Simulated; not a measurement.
# SiCl (quartet): one geometry, many settings

Aim: run SiCl (quartet) at one geometry under a spread of methods and options, and see what each costs and gives.

The runs use an electronic-structure code, Gaussian basis; the settings change from run to run.

9 further runs of the same task are left out: 3 that didn't finish, 6 set aside as unsound or not needed. Runs told in other sessions of the task aren't counted.

## Step 1: The geometry

The geometry is a PBE0/def2-TZVP stationary point (not a proven minimum) of the parent state, kept for this charge and spin.

2 atoms, charge 0, spin multiplicity 4.

Atoms are counted from 1 here; the program's logs count them from 0.

Bond lengths: Si1–Cl2 2.067 Å.

## Step 2: CASCI(7,6)/cc-pVDZ

Contents of in.yaml:

```yaml
crystal:
  periodic: [false, false, false]
  atoms:
    - {symbol: Si, position_ang: [0.000000, 0.000000, 0.000000]}
    - {symbol: Cl, position_ang: [0.000000, 0.000000, 2.067100]}
basis:
  gaussian: {orbitals: cc-pVDZ}
magnetization: {spin_polarized: false, initial_magnetization: 3}
correlation: {active_space: {window: {electrons: 7, orbitals: 6}, fixed_orbitals: true}}
accuracy: high
```

Command:

```bash
$ dft run in.yaml --threads 1 --pin off --events-out ev --progress --plain --max-ram 2393MiB
```

What it wrote:

```text
Functional definition: HF
  name "HF"
  cite "Fock, Z. Phys. 61, 126 (1930) doi:10.1007/BF01340294"
  parent pbe
  exchange = exact_x
  correlation = 0
702 factors; integrals over basis functions are off by at most 3.6e-9 eV
mean field evaluation 1: about -20362.3655 eV, gradient 8.2e0 eV
mean field evaluation 2: about -20362.3729 eV, gradient 8.2e0 eV
mean field evaluation 4: about -20363.4603 eV, gradient 1.9e0 eV
mean field evaluation 8: about -20363.5345 eV, gradient 1.9e-1 eV
mean field evaluation 16: about -20363.5347 eV, gradient 2.4e-8 eV
mean field evaluation 32: about -20363.1268 eV, gradient 7.3e0 eV
mean field -20363.53471823 eV, -748.3460979955 hartree, gradient 2.4e-8 eV, S^2 3.750000; 3 other end points of the search recorded, 0 dependent functions left out
reference -20363.53471823 eV, -748.3460979955 hartree; 17, 14 occupied and 19, 22 virtual orbitals, 702 factors
state -20363.54630722 eV, -748.3465238830 hartree
Total energy: -20363.54630722 eV, -748.3465238830 hartree
```

Run time: 0.72 s. Hardware: 1 thread of Arm Neoverse V1, shared host.

From the report: 24 determinants; active occupations 2.00, 2.00, 1.00, 1.00, 1.00, 0.00.

## Step 3: CASSCF(9,6)/cc-pVDZ

in.yaml, as its differences from that of step 2:

```diff
@@ -8,3 +8,3 @@
 magnetization: {spin_polarized: false, initial_magnetization: 3}
-correlation: {active_space: {window: {electrons: 7, orbitals: 6}, fixed_orbitals: true}}
+correlation: {active_space: {window: {electrons: 9, orbitals: 6}}}
 accuracy: high
```

Same command.

What it wrote:

```text
Functional definition: HF
  name "HF"
  cite "Fock, Z. Phys. 61, 126 (1930) doi:10.1007/BF01340294"
  parent pbe
  exchange = exact_x
  correlation = 0
702 factors; integrals over basis functions are off by at most 3.6e-9 eV
mean field evaluation 1: about -20362.3655 eV, gradient 8.2e0 eV
mean field evaluation 2: about -20362.3729 eV, gradient 8.2e0 eV
mean field evaluation 4: about -20363.4603 eV, gradient 1.9e0 eV
mean field evaluation 8: about -20363.5345 eV, gradient 1.9e-1 eV
mean field evaluation 16: about -20363.5347 eV, gradient 2.4e-8 eV
mean field evaluation 32: about -20363.1268 eV, gradient 7.3e0 eV
mean field -20363.53471823 eV, -748.3460979955 hartree, gradient 2.4e-8 eV, S^2 3.750000; 3 other end points of the search recorded, 0 dependent functions left out
reference -20363.53471823 eV, -748.3460979955 hartree; 17, 14 occupied and 19, 22 virtual orbitals, 702 factors
state -20363.55249771 eV, -748.3467513792 hartree
Total energy: -20363.55249771 eV, -748.3467513792 hartree
```

Wall time 4 s (1 thread of Arm Neoverse V1, shared host).

From the report: 20 determinants; active occupations 2.00, 2.00, 2.00, 1.00, 1.00, 1.00.

## Step 4: CISD/cc-pVDZ

in.yaml, as its differences from that of step 3:

```diff
@@ -8,3 +8,3 @@
 magnetization: {spin_polarized: false, initial_magnetization: 3}
-correlation: {active_space: {window: {electrons: 9, orbitals: 6}}}
+correlation: {active_space: {ras: {orbitals: [4, 3, 19], electrons: 11, max_holes: 2, max_particles: 2}, fixed_orbitals: true}}
 accuracy: high
```

Launched as before.

What it wrote:

```text
Functional definition: HF
  name "HF"
  cite "Fock, Z. Phys. 61, 126 (1930) doi:10.1007/BF01340294"
  parent pbe
  exchange = exact_x
  correlation = 0
702 factors; integrals over basis functions are off by at most 3.6e-9 eV
mean field evaluation 1: about -20362.3655 eV, gradient 8.2e0 eV
mean field evaluation 2: about -20362.3729 eV, gradient 8.2e0 eV
mean field evaluation 4: about -20363.4603 eV, gradient 1.9e0 eV
mean field evaluation 8: about -20363.5345 eV, gradient 1.9e-1 eV
mean field evaluation 16: about -20363.5347 eV, gradient 2.4e-8 eV
mean field evaluation 32: about -20363.1268 eV, gradient 7.3e0 eV
mean field -20363.53471823 eV, -748.3460979955 hartree, gradient 2.4e-8 eV, S^2 3.750000; 3 other end points of the search recorded, 0 dependent functions left out
reference -20363.53471823 eV, -748.3460979955 hartree; 17, 14 occupied and 19, 22 virtual orbitals, 702 factors
state -20368.48495240 eV, -748.5280157457 hartree
Total energy: -20368.48495240 eV, -748.5280157457 hartree
```

Run time: 4.8 s. Hardware: 1 thread of Arm Neoverse V1, shared host.

From the report: 19,573 determinants.

## Step 5: CCSD on UHF/6-31G

Contents of in.yaml:

```yaml
crystal:
  periodic: [false, false, false]
  atoms:
    - {symbol: Si, position_ang: [0.000000, 0.000000, 0.000000]}
    - {symbol: Cl, position_ang: [0.000000, 0.000000, 2.067100]}
basis:
  gaussian: {orbitals: 6-31G}
magnetization: {spin_polarized: true, initial_magnetization: 3}
correlation: {method: ccsd, electrons: all}
scf: {omitted_lower_state_checks: [cluster_reference]}
output: {forces: true}
```

Launched as before.

What it wrote:

```text
Functional definition: HF
  name "HF"
  cite "Fock, Z. Phys. 61, 126 (1930) doi:10.1007/BF01340294"
  parent pbe
  exchange = exact_x
  correlation = 0
these checks for a lower state are left out or cut short: cluster_reference
280 factors; integrals over basis functions are off by at most 1.1e-4 eV
mean field evaluation 1: about -20360.1990 eV, gradient 7.1e0 eV
mean field evaluation 2: about -20360.2046 eV, gradient 7.1e0 eV
mean field evaluation 4: about -20361.2349 eV, gradient 1.7e0 eV
mean field evaluation 8: about -20361.3789 eV, gradient 2.6e-2 eV
mean field -20361.38149603 eV, -748.2669685392 hartree, gradient 2.2e-6 eV, S^2 3.752709; 0 other end points of the search recorded, 0 dependent functions left out
reference -20361.38149603 eV, -748.2669685392 hartree; 17, 14 occupied and 9, 12 virtual orbitals, 280 factors
second order -1.65005100 eV of doubles, -0.00000000 eV of singles
cycle   1  -1.81596610 eV  change   -1.7e-1 eV  update   5.0e-2
cycle   2  -1.91038149 eV  change   -9.4e-2 eV  update   2.0e-2
cycle   3  -1.92844915 eV  change   -1.8e-2 eV  update   8.5e-3
cycle   4  -1.92767817 eV  change    7.7e-4 eV  update   3.0e-3
cycle   5  -1.92779187 eV  change   -1.1e-4 eV  update   1.1e-3
cycle   6  -1.92787043 eV  change   -7.9e-5 eV  update   3.3e-4
cycle   7  -1.92788785 eV  change   -1.7e-5 eV  update   1.3e-4
cycle   8  -1.92791782 eV  change   -3.0e-5 eV  update   4.5e-5
cycle   9  -1.92791463 eV  change    3.2e-6 eV  update   1.9e-5
cycle  10  -1.92791049 eV  change    4.1e-6 eV  update   6.2e-6
cycle  11  -1.92791034 eV  change    1.5e-7 eV  update   2.0e-6
the calculation of the forces begins
mean field evaluation 16: about -20361.3815 eV, gradient 2.2e-6 eV
Total energy: -20363.30940637 eV, -748.3378179374 hartree
Atom 0 at     0.000000     0.000000     0.000000 Å, force     0.000000    -0.000000    -2.917554 eV/Å
Atom 1 at     0.000000     0.000000     2.067100 Å, force     0.000000     0.000000     2.917554 eV/Å
Dipole moment:    -0.000000    -0.000000    -0.452515 e Å
Checks for a lower state left out: cluster_reference
```

It took 1.6 s on 1 thread of Arm Neoverse V1, shared host.

From the report: ⟨S²⟩ of the determinant 3.753 (pure quartet: 3.75); correlation -1.9279 eV; T1 0.009; largest double amplitude 0.06.

## Step 6: CASSCF(5,8)/6-31G

Contents of in.yaml:

```yaml
crystal:
  periodic: [false, false, false]
  atoms:
    - {symbol: Si, position_ang: [0.000000, 0.000000, 0.000000]}
    - {symbol: Cl, position_ang: [0.000000, 0.000000, 2.067100]}
basis:
  gaussian: {orbitals: 6-31G}
magnetization: {spin_polarized: false, initial_magnetization: 3}
correlation: {active_space: {window: {electrons: 5, orbitals: 8}}}
scf: {lower_state_search: full}
```

The command is unchanged.

What it wrote:

```text
Functional definition: HF
  name "HF"
  cite "Fock, Z. Phys. 61, 126 (1930) doi:10.1007/BF01340294"
  parent pbe
  exchange = exact_x
  correlation = 0
280 factors; integrals over basis functions are off by at most 1.1e-4 eV
mean field evaluation 1: about -20360.2886 eV, gradient 8.0e0 eV
mean field evaluation 2: about -20360.2918 eV, gradient 8.0e0 eV
mean field evaluation 4: about -20361.3016 eV, gradient 1.4e0 eV
mean field evaluation 8: about -20361.3559 eV, gradient 6.5e-4 eV
mean field evaluation 16: about -20358.7920 eV, gradient 3.8e-5 eV
mean field evaluation 32: about -20315.5079 eV, gradient 3.1e1 eV
mean field evaluation 64: about -20359.7785 eV, gradient 7.6e0 eV
mean field evaluation 96: about -20360.7614 eV, gradient 7.9e0 eV
mean field evaluation 128: about -20360.4430 eV, gradient 1.1e1 eV
mean field -20361.35585185 eV, -748.2660261329 hartree, gradient 4.6e-6 eV, S^2 3.750000; 8 other end points of the search recorded, 0 dependent functions left out
reference -20361.35585185 eV, -748.2660261329 hartree; 17, 14 occupied and 9, 12 virtual orbitals, 280 factors
state -20361.91849551 eV, -748.2867029058 hartree
Total energy: -20361.91849551 eV, -748.2867029058 hartree
```

Run time: 2.8 s. Hardware: 1 thread of Arm Neoverse V1, shared host.

From the report: 560 determinants; active occupations 1.97, 1.00, 1.00, 1.00, 0.02, 0.00, 0.00, 0.00.

## Step 7: NEVPT2(9,7)/cc-pVDZ

Contents of in.yaml:

```yaml
crystal:
  periodic: [false, false, false]
  atoms:
    - {symbol: Si, position_ang: [0.000000, 0.000000, 0.000000]}
    - {symbol: Cl, position_ang: [0.000000, 0.000000, 2.067100]}
basis:
  gaussian: {orbitals: cc-pVDZ}
magnetization: {spin_polarized: false, initial_magnetization: 3}
correlation: {method: sc_nevpt2, electrons: outside_noble_gas, active_space: {window: {electrons: 9, orbitals: 7}}}
accuracy: high
```

Launched as before.

What it wrote:

```text
Functional definition: HF
  name "HF"
  cite "Fock, Z. Phys. 61, 126 (1930) doi:10.1007/BF01340294"
  parent pbe
  exchange = exact_x
  correlation = 0
702 factors; integrals over basis functions are off by at most 3.6e-9 eV
mean field evaluation 1: about -20362.3655 eV, gradient 8.2e0 eV
mean field evaluation 2: about -20362.3729 eV, gradient 8.2e0 eV
mean field evaluation 4: about -20363.4603 eV, gradient 1.9e0 eV
mean field evaluation 8: about -20363.5345 eV, gradient 1.9e-1 eV
mean field evaluation 16: about -20363.5347 eV, gradient 2.4e-8 eV
mean field evaluation 32: about -20363.1268 eV, gradient 7.3e0 eV
mean field -20363.53471823 eV, -748.3460979955 hartree, gradient 2.4e-8 eV, S^2 3.750000; 3 other end points of the search recorded, 0 dependent functions left out
reference -20363.53471823 eV, -748.3460979955 hartree; 17, 14 occupied and 19, 22 virtual orbitals, 702 factors
state -20363.94781592 eV, -748.3612790553 hartree
state -20363.94781592 eV, -748.3612790553 hartree; corrected -20367.97181317 eV, -748.5091582269 hartree
Total energy: -20367.97181317 eV, -748.5091582269 hartree
```

It took 1.8 s on 1 thread of Arm Neoverse V1, shared host.

From the report: 68 determinants; active occupations 2.00, 2.00, 1.98, 1.00, 1.00, 1.00, 0.02.

## Step 8: NEVPT2(3,5)/cc-pVDZ

Contents of in.yaml:

```yaml
crystal:
  periodic: [false, false, false]
  atoms:
    - {symbol: Si, position_ang: [0.000000, 0.000000, 0.000000]}
    - {symbol: Cl, position_ang: [0.000000, 0.000000, 2.067100]}
basis:
  gaussian: {orbitals: cc-pVDZ}
magnetization: {spin_polarized: false, initial_magnetization: 3}
correlation: {method: sc_nevpt2, electrons: all, active_space: {window: {electrons: 3, orbitals: 5}}}
output: {forces: true}
```

Launched as before.

What it wrote:

```text
Functional definition: HF
  name "HF"
  cite "Fock, Z. Phys. 61, 126 (1930) doi:10.1007/BF01340294"
  parent pbe
  exchange = exact_x
  correlation = 0
379 factors; integrals over basis functions are off by at most 1.0e-3 eV
mean field evaluation 1: about -20362.3706 eV, gradient 8.2e0 eV
mean field evaluation 2: about -20362.3743 eV, gradient 8.2e0 eV
mean field evaluation 4: about -20363.4691 eV, gradient 1.9e0 eV
mean field evaluation 8: about -20363.5346 eV, gradient 3.5e-4 eV
mean field evaluation 16: about -20360.7171 eV, gradient 2.6e-5 eV
mean field evaluation 32: about -20360.7171 eV, gradient 1.1e-6 eV
mean field -20363.53460942 eV, -748.3460939966 hartree, gradient 2.5e-6 eV, S^2 3.750000; 3 other end points of the search recorded, 0 dependent functions left out
reference -20363.53460942 eV, -748.3460939966 hartree; 17, 14 occupied and 19, 22 virtual orbitals, 379 factors
state -20363.66011804 eV, -748.3507063533 hartree
state -20363.66011804 eV, -748.3507063533 hartree; corrected -20368.47646338 eV, -748.5277037802 hartree
the calculation of the forces begins
Total energy: -20368.47646338 eV, -748.5277037802 hartree
Atom 0 at     0.000000     0.000000     0.000000 Å, force     0.000000    -0.000000    -0.424200 eV/Å
Atom 1 at     0.000000     0.000000     2.067100 Å, force    -0.000000     0.000000     0.424200 eV/Å
Dipole moment:     0.000000     0.000000    -0.269145 e Å
```

Wall time 2.1 s (1 thread of Arm Neoverse V1, shared host).

From the report: 3 determinants; active occupations 1.00, 1.00, 1.00, 0.00, 0.00.

## Step 9: NEVPT2(9,6)/STO-3G

Contents of in.yaml:

```yaml
crystal:
  periodic: [false, false, false]
  atoms:
    - {symbol: Si, position_ang: [0.000000, 0.000000, 0.000000]}
    - {symbol: Cl, position_ang: [0.000000, 0.000000, 2.067100]}
basis:
  gaussian: {orbitals: STO-3G}
magnetization: {spin_polarized: false, initial_magnetization: 3}
correlation: {method: sc_nevpt2, electrons: outside_noble_gas, active_space: {window: {electrons: 9, orbitals: 6}}}
scf: {lower_state_search: off}
```

Launched as before.

What it wrote:

```text
Functional definition: HF
  name "HF"
  cite "Fock, Z. Phys. 61, 126 (1930) doi:10.1007/BF01340294"
  parent pbe
  exchange = exact_x
  correlation = 0
these checks for a lower state are left out or cut short: stability, starts, cluster_reference, orbital_swaps, neighbouring_geometries, increment
186 factors; integrals over basis functions are off by at most 9.6e-6 eV
mean field evaluation 1: about -20137.7086 eV, gradient 5.3e0 eV
mean field evaluation 2: about -20137.7274 eV, gradient 5.3e0 eV
mean field evaluation 4: about -20138.1345 eV, gradient 5.6e-1 eV
mean field evaluation 8: about -20138.1383 eV, gradient 8.5e-7 eV
mean field -20138.13829019 eV, -740.0629320440 hartree, gradient 1.6e-6 eV, S^2 3.750000; 0 other end points of the search recorded, 0 dependent functions left out
reference -20138.13829019 eV, -740.0629320440 hartree; 17, 14 occupied and 1, 4 virtual orbitals, 186 factors
state -20138.15693824 eV, -740.0636173473 hartree
state -20138.15693824 eV, -740.0636173473 hartree; corrected -20138.40751177 eV, -740.0728257546 hartree
Total energy: -20138.40751177 eV, -740.0728257546 hartree
Checks for a lower state left out: stability, starts, cluster_reference, orbital_swaps, neighbouring_geometries, increment
```

Wall time 0.12 s (1 thread of Arm Neoverse V1, shared host).

From the report: 8 determinants; active occupations 2.00, 2.00, 2.00, 1.00, 1.00, 1.00.

## Step 10: NEVPT2(11,8)/cc-pVDZ

Contents of in.yaml:

```yaml
crystal:
  periodic: [false, false, false]
  atoms:
    - {symbol: Si, position_ang: [0.000000, 0.000000, 0.000000]}
    - {symbol: Cl, position_ang: [0.000000, 0.000000, 2.067100]}
basis:
  gaussian: {orbitals: cc-pVDZ, point_charges: [{charge: 1.00, position_ang: [4.191, -0.202, 0.726]}]}
magnetization: {spin_polarized: false, initial_magnetization: 3}
correlation: {method: sc_nevpt2, electrons: outside_noble_gas, active_space: {window: {electrons: 11, orbitals: 8}}}
scf: {lower_state_search: full}
```

The command is unchanged.

What it wrote:

```text
Functional definition: HF
  name "HF"
  cite "Fock, Z. Phys. 61, 126 (1930) doi:10.1007/BF01340294"
  parent pbe
  exchange = exact_x
  correlation = 0
379 factors; integrals over basis functions are off by at most 1.0e-3 eV
mean field evaluation 1: about -20362.5051 eV, gradient 8.0e0 eV
mean field evaluation 2: about -20362.5090 eV, gradient 8.0e0 eV
mean field evaluation 4: about -20363.5712 eV, gradient 1.9e0 eV
mean field evaluation 8: about -20363.6400 eV, gradient 4.3e-4 eV
mean field evaluation 16: about -20360.9288 eV, gradient 1.9e-4 eV
mean field evaluation 32: about -20335.5989 eV, gradient 9.3e1 eV
mean field evaluation 64: about -20363.0209 eV, gradient 6.8e0 eV
mean field evaluation 96: about -20363.6400 eV, gradient 1.5e-6 eV
mean field -20363.64001978 eV, -748.3499677561 hartree, gradient 2.2e-6 eV, S^2 3.750000; 8 other end points of the search recorded, 0 dependent functions left out
reference -20363.64001978 eV, -748.3499677561 hartree; 17, 14 occupied and 19, 22 virtual orbitals, 379 factors
state -20364.09727482 eV, -748.3667715686 hartree
state -20364.09727482 eV, -748.3667715686 hartree; corrected -20367.94737235 eV, -748.5082600434 hartree
Total energy: -20367.94737235 eV, -748.5082600434 hartree
```

Wall time 1.8 s (1 thread of Arm Neoverse V1, shared host).

From the report: 560 determinants; active occupations 2.00, 2.00, 2.00, 1.98, 1.00, 1.00, 1.00, 0.02.

## Step 11: The runs in one table

Where basis and cores are those of an earlier UCCSDT(Q)/cc-pVDZ run (-20368.9349 eV), and the records show the same count of frozen orbitals and kind of state, the miss against it is given; a blank cell means that this couldn't be shown.

| level | correlated | functions | energy (eV) | from UCCSDT(Q) (meV) | time |
| --- | --- | --- | --- | --- | --- |
| CASCI(7,6)/cc-pVDZ |  | 36 | -20363.5463 | 5388.6 | 0.72 s |
| CASSCF(9,6)/cc-pVDZ |  | 36 | -20363.5525 | 5382.4 | 4 s |
| CISD/cc-pVDZ | outside noble gas | 36 | -20368.4850 | 450.0 | 4.8 s |
| CCSD on UHF/6-31G | all | 26 | -20363.3094 |  | 1.6 s |
| CASSCF(5,8)/6-31G |  | 26 | -20361.9185 |  | 2.8 s |
| NEVPT2(9,7)/cc-pVDZ | outside noble gas | 36 | -20367.9718 | 963.1 | 1.8 s |
| NEVPT2(3,5)/cc-pVDZ | all | 36 | -20368.4765 |  | 2.1 s |
| NEVPT2(9,6)/STO-3G | outside noble gas | 18 | -20138.4075 |  | 0.12 s |
| NEVPT2(11,8)/cc-pVDZ (beside a point charge) | outside noble gas | 36 | -20367.9474 |  | 1.8 s |

## Step 12: What came out

```
quantity                       value
    runs                           9
quickest  NEVPT2(9,6)/STO-3G, 0.12 s
 slowest         CISD/cc-pVDZ, 4.8 s
```

**Reading.** Total energies in different bases, with other cores or another treatment of relativity can't be set against each other. CISD/cc-pVDZ took 40 times as long as NEVPT2(9,6)/STO-3G; the jobs differ in more than the method. Among the correlated runs with a miss given, it spans +450 to +963 meV. Hartree-Fock, CASSCF and CASCI lack dynamic correlation by design.
